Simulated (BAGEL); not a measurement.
# HOF (hypofluorous acid): B3LYP/6-31G(d) (density fitting with cc-pvqz-jkfit, spherical functions)

Aim: the energy change on altering one bond length of HOF (hypofluorous acid) at B3LYP/6-31G* (density fitting with cc-pvqz-jkfit, spherical functions), from 2 runs. 

The results are computed with BAGEL 1.2.2.

7 further runs of the same task are left out: 7 set aside as unsound or not needed.

**Experimental background.**

NIST CCCBDB; in doubt, as an older value, an estimate or one at odds with other calculations quotes, for the gas: dipole moment 2.23 D.

How close the calculation comes is told below.

## Step 1: The structure to begin with

HOF has 3 atoms, charge 0, and is taken as a singlet. SMILES: `OF`. Geometry: relaxed at PBE0-D4/def2-TZVP.

Bond lengths: O1–F2 1.406 Å, O1–H3 0.969 Å. Angles: F2–O1–H3 99.1°.

## Step 2: A single-point energy at B3LYP/6-31G(d) (density fitting with cc-pvqz-jkfit, spherical functions)

job.json

```json
{ "bagel" : [

{
  "title" : "molecule",
  "basis" : "6-31gs.json",
  "df_basis" : "cc-pvqz-jkfit",
  "angstrom" : "true",
  "geometry" : [
    { "atom" : "O", "xyz" : [       0.430590,      -0.210340,       0.216330 ] },
    { "atom" : "F", "xyz" : [      -0.221910,       1.014620,      -0.010980 ] },
    { "atom" : "H", "xyz" : [      -0.208690,      -0.804280,      -0.205350 ] }
  ]
},

{
  "title" : "ks",
  "xc_func" : "b3lyp"
},

{
  "title" : "print",
  "file" : "orbitals.molden",
  "orbitals" : "true"
}

]}
```

The basis set 6-31G* is read from a file made from the Basis Set Exchange's data (not shown).

On the command line:

```
$ BAGEL_NUM_THREADS=1 BAGEL job.json > job.out
```

Standard output:

```text
* using 1 threads per process

  ===============================================================
  ===============================================================

  *** Geometry ***

  { "atom" : "O", "xyz" : [      0.813697,     -0.397485,      0.408804 ] },
  { "atom" : "F", "xyz" : [     -0.419349,      1.917354,     -0.020749 ] },
  { "atom" : "H", "xyz" : [     -0.394367,     -1.519869,     -0.388055 ] },

  Number of auxiliary basis functions:      263

  Since a DF basis is specified, we compute 2- and 3-index integrals:
    o Being stored without compression. Storage requirement is 0.002 GB

  Number of basis functions:       30
  Number of electrons      :       18

    * METHOD: MOLECULE                             0.04

  *** Kohn-Sham DFT ***

    * Removing 3189 points whose weight is below 1.00e-10
    * Grid points: 41529

  === Nuclear Repulsion ===
    34.0627011079

       - DIIS with orbital gradients will be used.

  === KS iteration (b3lyp / 6-31gs.json) ===
      0       -164.82444750          0.23225728           0.04
      1       -162.61726204          0.30086823           0.03
      2       -167.44982104          0.28928761           0.03
      3       -175.12464441          0.06727001           0.03
      4       -175.31928781          0.05534920           0.03
      5       -175.50943510          0.01333758           0.03
      6       -175.51796009          0.00404310           0.03
      7       -175.51895668          0.00042168           0.03
      8       -175.51896695          0.00007736           0.03
      9       -175.51896730          0.00001347           0.03
     10       -175.51896731          0.00000127           0.03
     11       -175.51896731          0.00000027           0.03
     12       -175.51896731          0.00000009           0.03
     13       -175.51896731          0.00000002           0.03
     14       -175.51896731          0.00000001           0.03
    * SCF iteration converged.

    * Permanent dipole moment:
           (    0.378614,     0.617348,     0.279195) a.u.

    * METHOD: KS                                   0.56

    * METHOD: PRINT                                0.00

  ===============================================================
```

It took 0.76 s on 1 thread of Arm Neoverse V2, shared host.

## Step 3: The distorted shape

input.json

```json
{ "bagel": [

{
  "title": "molecule",
  "basis": "6-31gs.json",
  "df_basis": "cc-pvqz-jkfit",
  "angstrom": true,
  "geometry": [
    { "atom": "O", "xyz": [    0.526465,   -0.121265,    0.279571 ] },
    { "atom": "F", "xyz": [   -0.126035,    1.103695,    0.052261 ] },
    { "atom": "H", "xyz": [   -0.208690,   -0.804280,   -0.205350 ] }
  ]
},
{
  "title": "ks",
  "xc_func": "b3lyp"
},
{
  "title": "print",
  "file": "orbitals.molden",
  "orbitals": true
}

]}
```

The basis set 6-31G* is read from a file made from the Basis Set Exchange's data (not shown).

On the command line:

```
$ BAGEL_NUM_THREADS=1 BAGEL input.json > input.out
```

Standard output:

```text
* using 1 threads per process

  ===============================================================
  ===============================================================

  *** Geometry ***

  { "atom" : "O", "xyz" : [      0.994875,     -0.229158,      0.528313 ] },
  { "atom" : "F", "xyz" : [     -0.238172,      2.085681,      0.098759 ] },
  { "atom" : "H", "xyz" : [     -0.394367,     -1.519869,     -0.388055 ] },

  Number of auxiliary basis functions:      263

  Since a DF basis is specified, we compute 2- and 3-index integrals:
    o Being stored without compression. Storage requirement is 0.002 GB

  Number of basis functions:       30
  Number of electrons      :       18

    * METHOD: MOLECULE                             0.03

  *** Kohn-Sham DFT ***

    * Removing 3011 points whose weight is below 1.00e-10
    * Grid points: 41707

  === Nuclear Repulsion ===
    33.3609564735

       - DIIS with orbital gradients will be used.

  === KS iteration (b3lyp / 6-31gs.json) ===
      0       -164.76209230          0.22721570           0.04
      1       -160.73039396          0.29820595           0.04
      2       -165.88006256          0.30681294           0.03
      3       -174.77044927          0.08662945           0.03
      4       -175.25407898          0.06113204           0.03
      5       -175.48413335          0.02005824           0.03
      6       -175.50583817          0.00440917           0.03
      7       -175.50703795          0.00079168           0.03
      8       -175.50707325          0.00010788           0.03
      9       -175.50707390          0.00002021           0.03
     10       -175.50707393          0.00000214           0.03
     11       -175.50707393          0.00000065           0.03
     12       -175.50707393          0.00000019           0.03
     13       -175.50707393          0.00000003           0.03
     14       -175.50707393          0.00000001           0.03
    * SCF iteration converged.

    * Permanent dipole moment:
           (    0.394148,     0.641761,     0.290550) a.u.

    * METHOD: KS                                   0.56

    * METHOD: PRINT                                0.00

  ===============================================================
```

Run time: 0.76 s. Hardware: 1 thread of Arm Neoverse V2, shared host.

## Step 4: Results

At B3LYP/6-31G* (density fitting with cc-pvqz-jkfit, spherical functions):

| quantity | value |
| --- | --- |
| first shape: total energy | -175.51897 Eh |
| first shape: dipole moment | 1.97 D |
| first shape: HOMO energy | -8.24 eV |
| first shape: LUMO energy | -0.64 eV |
| first shape: HOMO–LUMO gap | 7.59 eV |
| distorted shape: total energy | -175.50707 Eh |
| distorted shape: dipole moment | 2.05 D |
| distorted shape: HOMO energy | -8.11 eV |
| distorted shape: LUMO energy | -0.64 eV |
| distorted shape: HOMO–LUMO gap | 7.48 eV |
| energy change with the O1–H3 bond stretched from 0.969 to 1.115 Å | 0.324 eV |

**Reading.** With the O1–H3 bond stretched from 0.969 to 1.115 Å the energy rises by 0.32 eV (31.2 kJ/mol). The first shape isn't relaxed at this level, so the change isn't measured from a minimum. Experiment gives 2.23 D for the dipole moment (NIST CCCBDB; in doubt, as an older value, an estimate or one at odds with other calculations), so the computed value is 0.26 D (12 %) too low.
